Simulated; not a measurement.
Data sheet: Sr3BiN (DFT)

Sr3BiN (anti-perovskite, Pm-3m), a = b = c = 5.2235 Å, α = β = γ = 90.00°.

Space group Pm-3m (No. 221), anti-perovskite; conventional cell a = b = c = 5.2235 Å, α = β = γ = 90.00°.

Method: DFT-r²SCAN with PAW potentials. Geometry: relaxed at this level of theory. Other levels are named where they apply.

### Cell and energy

```
Item                                                           Value
-----------------------------------------------------  -------------
Volume per atom                                             28.51 Å³
Density                                                   5.66 g/cm³
Formation energy from the elements (no fitted shifts)  -1.07 eV/atom
```

### Electronic structure

```
Property                                                                                                                          Value
-------------------------------------------------------------------------  ------------------------------------------------------------
Band gap                                                                                                               0.60 eV (direct)
Valence-band maximum                                                                                                               at Γ
Conduction-band minimum                                                                                                            at Γ
Electron effective mass, band 1 of 2 at the edge                              0.68 along [100], 0.32 along [110], 0.21 along [111] (mₑ)
Electron effective mass, band 2 of 2 at the edge                              0.12 along [100], 0.15 along [110], 0.21 along [111] (mₑ)
Electron effective mass with spin–orbit coupling, band 1 of 2 at the edge     0.68 along [100], 0.29 along [110], 0.22 along [111] (mₑ)
Electron effective mass with spin–orbit coupling, band 2 of 2 at the edge    0.091 along [100], 0.11 along [110], 0.13 along [111] (mₑ)
Hole effective mass, band 1 of 3 at the edge                                  0.46 along [100], 0.46 along [110], 0.36 along [111] (mₑ)
Hole effective mass, band 2 of 3 at the edge                                  0.46 along [100], 0.33 along [110], 0.36 along [111] (mₑ)
Hole effective mass, band 3 of 3 at the edge                                 0.098 along [100], 0.11 along [110], 0.11 along [111] (mₑ)
Hole effective mass with spin–orbit coupling, band 1 of 2 at the edge         0.33 along [100], 0.19 along [110], 0.16 along [111] (mₑ)
Hole effective mass with spin–orbit coupling, band 2 of 2 at the edge      0.065 along [100], 0.075 along [110], 0.081 along [111] (mₑ)
HSE06 gap on the r²SCAN cell                                                                                                    0.96 eV
Gap with spin–orbit coupling                                                                                                    0.38 eV
```

### Mechanics

```
Quantity                               Value
----------------------------------  --------
Bulk modulus (Birch–Murnaghan fit)  47.6 GPa
Pressure derivative B′                   4.2
```

### Charges

```
Quantity                               Value
-------------  -----------------------------
Bader charges  Sr +1.37, Bi -2.05, N -2.05 e
```

Measured values beside these (the calculation is for a static lattice, so differences also hold thermal and zero-point effects unless the basis says static lattice):

```tsv
quantity	measured	r²SCAN	basis and source
gap (eV)	0.89	0.60 (0.38 with spin–orbit coupling); HSE06 0.96	optical gap; temperature not stated; phase assumed; as given in Frank Gäbler, Martin Kirchner, Walter Schnelle et al., Zeitschrift für anorganische und allgemeine Chemie (2004), doi:10.1002/zaac.200400256
```

The first step of the workflow began from a Materials Project structure, measured or hypothetical; the Crystallography Open Database copy checked does not list it. Whether it is the stable phase at ambient conditions was not checked. The r²SCAN relaxation kept the symmetry of its start; its stability against distortions is not shown here. The references are the lowest solids computed at this level, not always the standard phases (solids in place of the gases). Scalar-relativistic: spin–orbit coupling is off unless named, which matters more the heavier the elements.

Potentials: the later of the program's two PAW sets.
